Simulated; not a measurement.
**Ni₃Sn₄: vacancies and the chemical potential**

These are results of DFT PBE, scalar-relativistic, plane waves, PAW, not measurements.

Plane waves to 420 eV, a k mesh through Γ of 5×5×4 on the computed 20-atom cell and Gaussian smearing (0.10 eV); no spin polarisation.

The ordered crystal (C2/m, 18.35 Å³/atom, no gap on the mesh), relaxed at this level:

```cif
data_structure
_symmetry_space_group_name_H-M 'P 1'
_symmetry_Int_Tables_number 1
_cell_length_a 6.4871
_cell_length_b 6.4871
_cell_length_c 5.2715
_cell_angle_alpha 104.372
_cell_angle_beta 104.372
_cell_angle_gamma 36.859
_cell_volume 128.43
loop_
_atom_site_label
_atom_site_type_symbol
_atom_site_fract_x
_atom_site_fract_y
_atom_site_fract_z
_atom_site_occupancy
Ni1 Ni 0.00000 0.00000 0.00000 1
Ni2 Ni 0.21607 0.21607 0.33606 1
Ni3 Ni 0.78393 0.78393 0.66394 1
Sn1 Sn 0.17149 0.17149 0.81186 1
Sn2 Sn 0.82851 0.82851 0.18814 1
Sn3 Sn 0.42749 0.42749 0.68695 1
Sn4 Sn 0.57251 0.57251 0.31305 1
```

The crystal stands on its own mesh of 10×10×8. The changed cells were relaxed on coarser meshes and computed once more on meshes like the one named, which can leave forces up to 0.25 eV/Å.

The crystal forms from the elements' standard states with -0.217 eV/atom, or -0.38 eV per Sn. From a supercell of 21 atoms neutral Sn atoms were removed at random and the cells relaxed:

| Sn removed | energy a vacancy, Sn-rich (eV) | volume / perfect | gap on mesh (eV) |
| --- | --- | --- | --- |
| 1 | 1.82 | 0.982 | 0.00 |

Over what range can the formation energy of the neutral Sn vacancy move?

With k vacancies in the cell, E_v = [E(defect cell) − E(perfect cell)]/k + μ(Sn). With μ counted from the standard state, the compound is stable against the two elements for -0.38 eV ≤ Δμ ≤ 0, so for the most dilute cell E_v runs from 1.82 eV (Sn-rich) to 1.82 − 0.38 = 1.44 eV (Ni-rich). At 1000 K the site fraction 1/[1 + exp(E_v/k_BT)] spans 7e-10 to 6e-8. Other phases of the two elements can narrow the range. Vacancies of Ni, antisites and interstitials weren't computed and can be far cheaper. Even the most dilute cell lacks 8.3 % of its Sn, far from an isolated defect. Sn has more than one kind of site here, and this is the cost on the site drawn.

Cost: 4 runs of about 28 core-minutes in all (earlier runs that led there not counted), on Intel Xeon Platinum 8259CL (Skylake/Cascade Lake) (shared hosts).